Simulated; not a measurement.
# SiH2O (singlet): PBE, r2SCAN, B97M-V, PBE0, B3LYP, BHLYP, wB97M-V over vertical spin and charge gaps and displaced geometries, cc-pVDZ, part 2 of 3

Gaussian basis; cc-pVDZ, all electrons in the functionals. The steps go on from the part before.

## 15. PBE0, charge 0, singlet

The input, in.yaml:

```yaml
crystal:
  periodic: [false, false, false]
  atoms:
    - {symbol: Si, position_ang: [0.000000, -0.118572, 0.606157]}
    - {symbol: O, position_ang: [0.000000, 0.162082, -1.027349]}
    - {symbol: H, position_ang: [0.000000, 1.366569, 0.980666]}
    - {symbol: H, position_ang: [0.000000, -0.635437, -1.563283]}
basis:
  gaussian: {orbitals: cc-pVDZ}
magnetization: {spin_polarized: true, initial_magnetization: 0}
hamiltonian: {xc: {name: PBE0}}
output: {orbitals: {seedname: orbitals}}
```

On the command line:

```bash
$ dft run in.yaml --threads 1 --pin off --events-out ev --progress --plain --max-ram 2393MiB
```

What it wrote (excerpt; [...] marks lines left out):

```text
Functional definition: PBE0
  name "PBE0"
  cite "Adamo & Barone, J. Chem. Phys. 110, 6158 (1999) doi:10.1063/1.478522"
  cite "Perdew, Burke & Ernzerhof, Phys. Rev. Lett. 77, 3865 (1996) doi:10.1103/PhysRevLett.77.3865"
  parent pbe
[...]
400 factors; integrals over basis functions are off by at most 1.4e-3 eV
[...]
mean field -9950.99017775 eV, -365.6921440090 hartree, gradient 2.2e-5 eV, S^2 0.000000; 1 other end points of the search recorded, 0 dependent functions left out
reference -9950.99019694 eV, -365.6921447141 hartree; 12, 12 occupied and 30, 30 virtual orbitals, 400 factors
Total energy: -9950.99019694 eV, -365.6921447141 hartree
```

Wall time 1.4 s (1 thread of Arm Neoverse V1, shared host).

From the report: ⟨S²⟩ of the determinant 0.000 (pure singlet: 0.00).

Orbitals, density, ELF and potential are computed afterwards from the orbital file.

Frontier orbitals at PBE0/cc-pVDZ (alpha spin), with the share of their density that lies nearest to each atom:

| orbital | energy (eV) | lies on |
| --- | --- | --- |
| HOMO-1 | -10.15 | O2 82 %; Si1 10 %; H4 7 % |
| HOMO | -6.34 | Si1 63 %; H3 23 %; O2 11 % |
| LUMO | -1.91 | Si1 72 %; H3 13 %; O2 13 % |

ELF in a plane through or near 4 of the atoms.

Ten even steps from ' ' (0.00) to '@' (1.00):
```
                        ::--==++++--::                  
                      ==**%%%%%%%%%%**--..              
                  ..==%%@@@@@@@@@@@@@@%%++..            
                  ::**@@@@@@@@@@@@@@@@@@##--            
                  ::++@@@@@@@@@@@@@@@@@@##--            
                    ..++%%@@%%####@@@@##==::            
                      --****::::..==##**--..            
            ::==++==::::--..==**%%..==++==::..          
          --**##%%%%**++++::::%%**::**%%##**--..        
          ++##%%@@@@%%##%%++::::--==@@@@@@@@%%++        
          ++##%%@@@@%%..++##++::++@@@@@@@@@@@@%%::      
          ::++**######..==##++..==@@@@@@@@@@@@@@::      
            ..--==**%%%%%%##==..--@@@@@@@@@@@@%%::      
                ..--##%%%%**::    %%@@@@@@@@@@**        
                  ::++##**==..    ++@@@@@@@@**::        
                    ..::..        ::==++==--            
                                    ..                  
                                                        
                                                        
                                                        
```
The map spans 8.5 Å across and 6.6 Å up, centred on the molecule. Atoms in the plane (x, y in Å): Si1 (0.6, 0.7), O2 (-0.7, -0.4), H3 (1.7, -0.4), H4 (-1.6, 0.0).

On the surface of density 0.002 e/bohr³ the electrostatic potential runs from -1.25 V near O2 to 2.45 V near H4.

## 16. PBE0, charge 0, triplet

in.yaml: that of step 15 with these lines changed.

```diff
@@ -9,3 +9,3 @@
   gaussian: {orbitals: cc-pVDZ}
-magnetization: {spin_polarized: true, initial_magnetization: 0}
+magnetization: {spin_polarized: true, initial_magnetization: 2}
 hamiltonian: {xc: {name: PBE0}}
```

Launched as before.

What it wrote (excerpt; [...] marks lines left out):

```text
Functional definition: PBE0
  name "PBE0"
  cite "Adamo & Barone, J. Chem. Phys. 110, 6158 (1999) doi:10.1063/1.478522"
  cite "Perdew, Burke & Ernzerhof, Phys. Rev. Lett. 77, 3865 (1996) doi:10.1103/PhysRevLett.77.3865"
  parent pbe
[...]
400 factors; integrals over basis functions are off by at most 1.4e-3 eV
[...]
mean field -9949.17207692 eV, -365.6253300359 hartree, gradient 4.9e-5 eV, S^2 2.002860; 0 other end points of the search recorded, 0 dependent functions left out
reference -9949.17209708 eV, -365.6253307766 hartree; 13, 11 occupied and 29, 31 virtual orbitals, 400 factors
Total energy: -9949.17209708 eV, -365.6253307766 hartree
```

It took 1.3 s on 1 thread of Arm Neoverse V1, shared host.

From the report: ⟨S²⟩ of the determinant 2.003 (pure triplet: 2.00).

From charge 0, singlet: +1.818 eV.

## 17. PBE0, charge 1, doublet

in.yaml: that of step 16 with these lines changed.

```diff
@@ -9,4 +9,5 @@
   gaussian: {orbitals: cc-pVDZ}
-magnetization: {spin_polarized: true, initial_magnetization: 2}
+total_charge: 1
+magnetization: {spin_polarized: true, initial_magnetization: 1}
 hamiltonian: {xc: {name: PBE0}}
-output: {orbitals: {seedname: orbitals}}
+output: {forces: true, orbitals: {seedname: orbitals}}
```

Same command.

What it wrote:

```text
Functional definition: PBE0
  name "PBE0"
  cite "Adamo & Barone, J. Chem. Phys. 110, 6158 (1999) doi:10.1063/1.478522"
  cite "Perdew, Burke & Ernzerhof, Phys. Rev. Lett. 77, 3865 (1996) doi:10.1103/PhysRevLett.77.3865"
  parent pbe
  parameter a = 0.25
  parameter kappa = 0.804
  parameter beta = 0.06672455060314922
  exchange = (1 - a)*pbe_x(kappa = kappa, mu = beta*pi^2/3) + a*exact_x
  correlation = pbe_c(beta = beta)
399 factors; integrals over basis functions are off by at most 1.4e-3 eV
mean field evaluation 1: about -9925.9591 eV, gradient 6.5e1 eV
mean field evaluation 2: about -9802.4825 eV, gradient 1.4e2 eV
mean field evaluation 4: about -9941.9681 eV, gradient 3.7e0 eV
mean field evaluation 8: about -9942.1281 eV, gradient 4.1e-1 eV
mean field evaluation 16: about -9942.1292 eV, gradient 9.1e-4 eV
mean field -9942.12923953 eV, -365.3665105354 hartree, gradient 5.9e-5 eV, S^2 0.756766; 0 other end points of the search recorded, 0 dependent functions left out
the calculation of the forces begins
reference -9942.12925953 eV, -365.3665112706 hartree; 12, 11 occupied and 30, 31 virtual orbitals, 399 factors
Total energy: -9942.12925953 eV, -365.3665112706 hartree
Atom 0 at     0.000000    -0.118572     0.606157 Å, force     0.000000     1.357382    -1.227228 eV/Å
Atom 1 at     0.000000     0.162082    -1.027349 Å, force    -0.000000    -0.726559     1.601369 eV/Å
Atom 2 at     0.000000     1.366569     0.980666 Å, force     0.000000    -0.201197     0.699661 eV/Å
Atom 3 at     0.000000    -0.635437    -1.563283 Å, force     0.000000    -0.429626    -1.073802 eV/Å
Dipole moment:    -0.000000    -0.357211     0.406097 e Å
```

Wall time 1.5 s (1 thread of Arm Neoverse V1, shared host).

From the report: ⟨S²⟩ of the determinant 0.757 (pure doublet: 0.75).

From charge 0, singlet: +8.861 eV.

## 18. PBE0, displaced geometry v1

The input, in.yaml:

```yaml
crystal:
  periodic: [false, false, false]
  atoms:
    - {symbol: Si, position_ang: [0.000475, -0.113484, 0.611727]}
    - {symbol: O, position_ang: [-0.000358, 0.151028, -1.032932]}
    - {symbol: H, position_ang: [0.047606, 1.414825, 0.932470]}
    - {symbol: H, position_ang: [-0.055171, -0.649996, -1.581677]}
basis:
  gaussian: {orbitals: cc-pVDZ}
magnetization: {spin_polarized: true, initial_magnetization: 0}
hamiltonian: {xc: {name: PBE0}}
output: {orbitals: {seedname: orbitals}}
```

The command is unchanged.

What it wrote (excerpt; [...] marks lines left out):

```text
Functional definition: PBE0
  name "PBE0"
  cite "Adamo & Barone, J. Chem. Phys. 110, 6158 (1999) doi:10.1063/1.478522"
  cite "Perdew, Burke & Ernzerhof, Phys. Rev. Lett. 77, 3865 (1996) doi:10.1103/PhysRevLett.77.3865"
  parent pbe
[...]
400 factors; integrals over basis functions are off by at most 1.1e-3 eV
[...]
mean field -9950.99291054 eV, -365.6922444371 hartree, gradient 1.5e-5 eV, S^2 0.000000; 1 other end points of the search recorded, 0 dependent functions left out
reference -9950.99292979 eV, -365.6922451444 hartree; 12, 12 occupied and 30, 30 virtual orbitals, 400 factors
Total energy: -9950.99292979 eV, -365.6922451444 hartree
```

Run time: 1.3 s. Hardware: 1 thread of Arm Neoverse V1, shared host.

From the report: ⟨S²⟩ of the determinant 0.000 (pure singlet: 0.00).

From charge 0, singlet: -0.003 eV.

## 19. PBE0, displaced geometry v2

The input, in.yaml:

```yaml
crystal:
  periodic: [false, false, false]
  atoms:
    - {symbol: Si, position_ang: [0.059262, -0.119218, 0.601586]}
    - {symbol: O, position_ang: [-0.105612, 0.169810, -1.020327]}
    - {symbol: H, position_ang: [-0.028992, 1.341873, 0.979508]}
    - {symbol: H, position_ang: [0.054117, -0.715403, -1.546227]}
basis:
  gaussian: {orbitals: cc-pVDZ}
magnetization: {spin_polarized: true, initial_magnetization: 0}
hamiltonian: {xc: {name: PBE0}}
output: {forces: true, orbitals: {seedname: orbitals}}
```

Launched as before.

What it wrote (excerpt; [...] marks lines left out):

```text
Functional definition: PBE0
  name "PBE0"
  cite "Adamo & Barone, J. Chem. Phys. 110, 6158 (1999) doi:10.1063/1.478522"
  cite "Perdew, Burke & Ernzerhof, Phys. Rev. Lett. 77, 3865 (1996) doi:10.1103/PhysRevLett.77.3865"
  parent pbe
[...]
400 factors; integrals over basis functions are off by at most 1.3e-3 eV
[...]
Total energy: -9950.84494570 eV, -365.6868068294 hartree
Atom 0 at     0.059262    -0.119218     0.601586 Å, force     0.215113    -0.639875     1.165061 eV/Å
Atom 1 at    -0.105612     0.169810    -1.020327 Å, force     0.521617    -2.423092    -2.759415 eV/Å
Atom 2 at    -0.028992     1.341873     0.979508 Å, force    -0.120665     0.505318     0.182641 eV/Å
Atom 3 at     0.054117    -0.715403    -1.546227 Å, force    -0.616066     2.557648     1.411713 eV/Å
Dipole moment:     0.040619    -0.229618    -0.153643 e Å
```

It took 1.7 s on 1 thread of Arm Neoverse V1, shared host.

From the report: ⟨S²⟩ of the determinant 0.000 (pure singlet: 0.00).

From charge 0, singlet: +0.145 eV.

## 20. B3LYP, charge 0, singlet

The input, in.yaml:

```yaml
crystal:
  periodic: [false, false, false]
  atoms:
    - {symbol: Si, position_ang: [0.000000, -0.118572, 0.606157]}
    - {symbol: O, position_ang: [0.000000, 0.162082, -1.027349]}
    - {symbol: H, position_ang: [0.000000, 1.366569, 0.980666]}
    - {symbol: H, position_ang: [0.000000, -0.635437, -1.563283]}
basis:
  gaussian: {orbitals: cc-pVDZ}
magnetization: {spin_polarized: true, initial_magnetization: 0}
hamiltonian: {xc: {name: B3LYP}}
```

Same command.

What it wrote (excerpt; [...] marks lines left out):

```text
Functional definition: B3LYP
  name "B3LYP"
  cite "Stephens, Devlin, Chabalowski & Frisch, J. Phys. Chem. 98, 11623 (1994) doi:10.1021/j100096a001"
  cite "Becke, Phys. Rev. A 38, 3098 (1988) doi:10.1103/PhysRevA.38.3098"
  cite "Lee, Yang & Parr, Phys. Rev. B 37, 785 (1988) doi:10.1103/PhysRevB.37.785"
  cite "Vosko, Wilk & Nusair, Can. J. Phys. 58, 1200 (1980) doi:10.1139/p80-159"
[...]
400 factors; integrals over basis functions are off by at most 1.4e-3 eV
[...]
mean field -9957.17132423 eV, -365.9192969524 hartree, gradient 2.4e-5 eV, S^2 0.000000; 1 other end points of the search recorded, 0 dependent functions left out
reference -9957.17150300 eV, -365.9193035219 hartree; 12, 12 occupied and 30, 30 virtual orbitals, 400 factors
Total energy: -9957.17150300 eV, -365.9193035219 hartree
```

It took 1.4 s on 1 thread of Arm Neoverse V1, shared host.

From the report: ⟨S²⟩ of the determinant 0.000 (pure singlet: 0.00).

## 21. B3LYP, charge 0, triplet

in.yaml: that of step 20 with these lines changed.

```diff
@@ -9,3 +9,3 @@
   gaussian: {orbitals: cc-pVDZ}
-magnetization: {spin_polarized: true, initial_magnetization: 0}
+magnetization: {spin_polarized: true, initial_magnetization: 2}
 hamiltonian: {xc: {name: B3LYP}}
```

The command is unchanged.

What it wrote (excerpt; [...] marks lines left out):

```text
Functional definition: B3LYP
  name "B3LYP"
  cite "Stephens, Devlin, Chabalowski & Frisch, J. Phys. Chem. 98, 11623 (1994) doi:10.1021/j100096a001"
  cite "Becke, Phys. Rev. A 38, 3098 (1988) doi:10.1103/PhysRevA.38.3098"
  cite "Lee, Yang & Parr, Phys. Rev. B 37, 785 (1988) doi:10.1103/PhysRevB.37.785"
  cite "Vosko, Wilk & Nusair, Can. J. Phys. 58, 1200 (1980) doi:10.1139/p80-159"
[...]
400 factors; integrals over basis functions are off by at most 1.4e-3 eV
[...]
mean field -9955.15651694 eV, -365.8452541500 hartree, gradient 1.3e-5 eV, S^2 2.002919; 0 other end points of the search recorded, 0 dependent functions left out
reference -9955.15669187 eV, -365.8452605788 hartree; 13, 11 occupied and 29, 31 virtual orbitals, 400 factors
Total energy: -9955.15669187 eV, -365.8452605788 hartree
```

It took 1.2 s on 1 thread of Arm Neoverse V1, shared host.

From the report: ⟨S²⟩ of the determinant 2.003 (pure triplet: 2.00).

From charge 0, singlet: +2.015 eV.

## 22. B3LYP, charge 1, doublet

in.yaml: that of step 21 with these lines changed.

```diff
@@ -9,3 +9,4 @@
   gaussian: {orbitals: cc-pVDZ}
-magnetization: {spin_polarized: true, initial_magnetization: 2}
+total_charge: 1
+magnetization: {spin_polarized: true, initial_magnetization: 1}
 hamiltonian: {xc: {name: B3LYP}}
```

Same command.

What it wrote (excerpt; [...] marks lines left out):

```text
Functional definition: B3LYP
  name "B3LYP"
  cite "Stephens, Devlin, Chabalowski & Frisch, J. Phys. Chem. 98, 11623 (1994) doi:10.1021/j100096a001"
  cite "Becke, Phys. Rev. A 38, 3098 (1988) doi:10.1103/PhysRevA.38.3098"
  cite "Lee, Yang & Parr, Phys. Rev. B 37, 785 (1988) doi:10.1103/PhysRevB.37.785"
  cite "Vosko, Wilk & Nusair, Can. J. Phys. 58, 1200 (1980) doi:10.1139/p80-159"
[...]
399 factors; integrals over basis functions are off by at most 1.4e-3 eV
[...]
mean field -9948.24253891 eV, -365.5911701441 hartree, gradient 3.0e-5 eV, S^2 0.755887; 0 other end points of the search recorded, 0 dependent functions left out
reference -9948.24271132 eV, -365.5911764799 hartree; 12, 11 occupied and 30, 31 virtual orbitals, 399 factors
Total energy: -9948.24271132 eV, -365.5911764799 hartree
```

Run time: 1.3 s. Hardware: 1 thread of Arm Neoverse V1, shared host.

From the report: ⟨S²⟩ of the determinant 0.756 (pure doublet: 0.75).

From charge 0, singlet: +8.929 eV.

## 23. B3LYP, displaced geometry v1

The input, in.yaml:

```yaml
crystal:
  periodic: [false, false, false]
  atoms:
    - {symbol: Si, position_ang: [0.000475, -0.113484, 0.611727]}
    - {symbol: O, position_ang: [-0.000358, 0.151028, -1.032932]}
    - {symbol: H, position_ang: [0.047606, 1.414825, 0.932470]}
    - {symbol: H, position_ang: [-0.055171, -0.649996, -1.581677]}
basis:
  gaussian: {orbitals: cc-pVDZ}
magnetization: {spin_polarized: true, initial_magnetization: 0}
hamiltonian: {xc: {name: B3LYP}}
```

The command is unchanged.

What it wrote (excerpt; [...] marks lines left out):

```text
Functional definition: B3LYP
  name "B3LYP"
  cite "Stephens, Devlin, Chabalowski & Frisch, J. Phys. Chem. 98, 11623 (1994) doi:10.1021/j100096a001"
  cite "Becke, Phys. Rev. A 38, 3098 (1988) doi:10.1103/PhysRevA.38.3098"
  cite "Lee, Yang & Parr, Phys. Rev. B 37, 785 (1988) doi:10.1103/PhysRevB.37.785"
  cite "Vosko, Wilk & Nusair, Can. J. Phys. 58, 1200 (1980) doi:10.1139/p80-159"
[...]
400 factors; integrals over basis functions are off by at most 1.1e-3 eV
[...]
mean field -9957.17709663 eV, -365.9195090842 hartree, gradient 3.3e-5 eV, S^2 0.000000; 1 other end points of the search recorded, 0 dependent functions left out
reference -9957.17727645 eV, -365.9195156925 hartree; 12, 12 occupied and 30, 30 virtual orbitals, 400 factors
Total energy: -9957.17727645 eV, -365.9195156925 hartree
```

Wall time 1.4 s (1 thread of Arm Neoverse V1, shared host).

From the report: ⟨S²⟩ of the determinant 0.000 (pure singlet: 0.00).

From charge 0, singlet: -0.006 eV.

## 24. B3LYP, displaced geometry v2

The input, in.yaml:

```yaml
crystal:
  periodic: [false, false, false]
  atoms:
    - {symbol: Si, position_ang: [0.059262, -0.119218, 0.601586]}
    - {symbol: O, position_ang: [-0.105612, 0.169810, -1.020327]}
    - {symbol: H, position_ang: [-0.028992, 1.341873, 0.979508]}
    - {symbol: H, position_ang: [0.054117, -0.715403, -1.546227]}
basis:
  gaussian: {orbitals: cc-pVDZ}
magnetization: {spin_polarized: true, initial_magnetization: 0}
hamiltonian: {xc: {name: B3LYP}}
```

Same command.

What it wrote (excerpt; [...] marks lines left out):

```text
Functional definition: B3LYP
  name "B3LYP"
  cite "Stephens, Devlin, Chabalowski & Frisch, J. Phys. Chem. 98, 11623 (1994) doi:10.1021/j100096a001"
  cite "Becke, Phys. Rev. A 38, 3098 (1988) doi:10.1103/PhysRevA.38.3098"
  cite "Lee, Yang & Parr, Phys. Rev. B 37, 785 (1988) doi:10.1103/PhysRevB.37.785"
  cite "Vosko, Wilk & Nusair, Can. J. Phys. 58, 1200 (1980) doi:10.1139/p80-159"
[...]
400 factors; integrals over basis functions are off by at most 1.3e-3 eV
[...]
mean field -9957.03656815 eV, -365.9143447577 hartree, gradient 1.2e-5 eV, S^2 0.000000; 1 other end points of the search recorded, 0 dependent functions left out
reference -9957.03675041 eV, -365.9143514558 hartree; 12, 12 occupied and 30, 30 virtual orbitals, 400 factors
Total energy: -9957.03675041 eV, -365.9143514558 hartree
```

Run time: 1.3 s. Hardware: 1 thread of Arm Neoverse V1, shared host.

From the report: ⟨S²⟩ of the determinant 0.000 (pure singlet: 0.00).

From charge 0, singlet: +0.135 eV.

## 25. BHLYP, charge 0, singlet

The input, in.yaml:

```yaml
crystal:
  periodic: [false, false, false]
  atoms:
    - {symbol: Si, position_ang: [0.000000, -0.118572, 0.606157]}
    - {symbol: O, position_ang: [0.000000, 0.162082, -1.027349]}
    - {symbol: H, position_ang: [0.000000, 1.366569, 0.980666]}
    - {symbol: H, position_ang: [0.000000, -0.635437, -1.563283]}
basis:
  gaussian: {orbitals: cc-pVDZ}
magnetization: {spin_polarized: true, initial_magnetization: 0}
hamiltonian: {xc: {name: BHLYP}}
```

The command is unchanged.

What it wrote (excerpt; [...] marks lines left out):

```text
Functional definition: BHLYP
  name "BHLYP"
  cite "Becke, J. Chem. Phys. 98, 1372 (1993) doi:10.1063/1.464304"
  cite "Becke, Phys. Rev. A 38, 3098 (1988) doi:10.1103/PhysRevA.38.3098"
  cite "Lee, Yang & Parr, Phys. Rev. B 37, 785 (1988) doi:10.1103/PhysRevB.37.785"
[...]
400 factors; integrals over basis functions are off by at most 1.4e-3 eV
[...]
mean field -9955.57390407 eV, -365.8605928443 hartree, gradient 2.0e-5 eV, S^2 0.000000; 1 other end points of the search recorded, 0 dependent functions left out
reference -9955.57402448 eV, -365.8605972691 hartree; 12, 12 occupied and 30, 30 virtual orbitals, 400 factors
Total energy: -9955.57402448 eV, -365.8605972691 hartree
```

It took 1.3 s on 1 thread of Arm Neoverse V1, shared host.

From the report: ⟨S²⟩ of the determinant 0.000 (pure singlet: 0.00).

## 26. BHLYP, charge 1, doublet

in.yaml: that of step 25 with these lines changed.

```diff
@@ -9,3 +9,4 @@
   gaussian: {orbitals: cc-pVDZ}
-magnetization: {spin_polarized: true, initial_magnetization: 0}
+total_charge: 1
+magnetization: {spin_polarized: true, initial_magnetization: 1}
 hamiltonian: {xc: {name: BHLYP}}
```

Launched as before.

What it wrote (excerpt; [...] marks lines left out):

```text
Functional definition: BHLYP
  name "BHLYP"
  cite "Becke, J. Chem. Phys. 98, 1372 (1993) doi:10.1063/1.464304"
  cite "Becke, Phys. Rev. A 38, 3098 (1988) doi:10.1103/PhysRevA.38.3098"
  cite "Lee, Yang & Parr, Phys. Rev. B 37, 785 (1988) doi:10.1103/PhysRevB.37.785"
[...]
399 factors; integrals over basis functions are off by at most 1.4e-3 eV
[...]
mean field -9946.67269216 eV, -365.5334793398 hartree, gradient 5.1e-5 eV, S^2 0.760932; 0 other end points of the search recorded, 0 dependent functions left out
reference -9946.67280889 eV, -365.5334836296 hartree; 12, 11 occupied and 30, 31 virtual orbitals, 399 factors
Total energy: -9946.67280889 eV, -365.5334836296 hartree
```

Run time: 1.3 s. Hardware: 1 thread of Arm Neoverse V1, shared host.

From the report: ⟨S²⟩ of the determinant 0.761 (pure doublet: 0.75).

From charge 0, singlet: +8.901 eV.

## 27. wB97M-V, charge 0, singlet

in.yaml: that of step 26 with these lines changed.

```diff
@@ -9,4 +9,4 @@
   gaussian: {orbitals: cc-pVDZ}
-total_charge: 1
-magnetization: {spin_polarized: true, initial_magnetization: 1}
-hamiltonian: {xc: {name: BHLYP}}
+magnetization: {spin_polarized: true, initial_magnetization: 0}
+hamiltonian: {xc: {name: wB97M-V}}
+output: {orbitals: {seedname: orbitals}}
```

Same command.

What it wrote (excerpt; [...] marks lines left out):

```text
Functional definition: wB97M-V
  name "wB97M-V"
  cite "Mardirossian & Head-Gordon, J. Chem. Phys. 144, 214110 (2016) doi:10.1063/1.4952647"
  cite "Becke, J. Chem. Phys. 107, 8554 (1997) doi:10.1063/1.475007"
  cite "Vydrov & Van Voorhis, J. Chem. Phys. 133, 244103 (2010) doi:10.1063/1.3521275"
  # Of w^i u^j: cxij and so on, Table III.
[...]
  gx(w, u) = 1 - cx + cx01*u + cx10*w
[...]
400 factors; integrals over basis functions are off by at most 1.4e-3 eV
128 factors; integrals over basis functions are off by at most 1.0e-5 eV
[...]
mean field -9955.45092449 eV, -365.8560734280 hartree, gradient 8.6e-5 eV, S^2 0.000000; 0 other end points of the search recorded, 0 dependent functions left out
reference -9955.45095499 eV, -365.8560745490 hartree; 12, 12 occupied and 30, 30 virtual orbitals, 400 factors
Total energy: -9955.45095499 eV, -365.8560745490 hartree
```

Run time: 4.9 s. Hardware: 1 thread of Arm Neoverse V1, shared host.

From the report: ⟨S²⟩ of the determinant 0.000 (pure singlet: 0.00).

## 28. wB97M-V, charge 0, triplet

in.yaml: that of step 27 with these lines changed.

```diff
@@ -9,3 +9,3 @@
   gaussian: {orbitals: cc-pVDZ}
-magnetization: {spin_polarized: true, initial_magnetization: 0}
+magnetization: {spin_polarized: true, initial_magnetization: 2}
 hamiltonian: {xc: {name: wB97M-V}}
```

The command is unchanged.

What it wrote (excerpt; [...] marks lines left out):

```text
Functional definition: wB97M-V
  name "wB97M-V"
  cite "Mardirossian & Head-Gordon, J. Chem. Phys. 144, 214110 (2016) doi:10.1063/1.4952647"
  cite "Becke, J. Chem. Phys. 107, 8554 (1997) doi:10.1063/1.475007"
  cite "Vydrov & Van Voorhis, J. Chem. Phys. 133, 244103 (2010) doi:10.1063/1.3521275"
  # Of w^i u^j: cxij and so on, Table III.
[...]
  gx(w, u) = 1 - cx + cx01*u + cx10*w
[...]
400 factors; integrals over basis functions are off by at most 1.4e-3 eV
128 factors; integrals over basis functions are off by at most 1.0e-5 eV
[...]
mean field -9953.20319022 eV, -365.7734707172 hartree, gradient 7.5e-5 eV, S^2 2.002314; 0 other end points of the search recorded, 0 dependent functions left out
reference -9953.20321955 eV, -365.7734717950 hartree; 13, 11 occupied and 29, 31 virtual orbitals, 400 factors
Total energy: -9953.20321955 eV, -365.7734717950 hartree
```

It took 5.5 s on 1 thread of Arm Neoverse V1, shared host.

From the report: ⟨S²⟩ of the determinant 2.002 (pure triplet: 2.00).

From charge 0, singlet: +2.248 eV.

(Continued in part 3 of 3.)
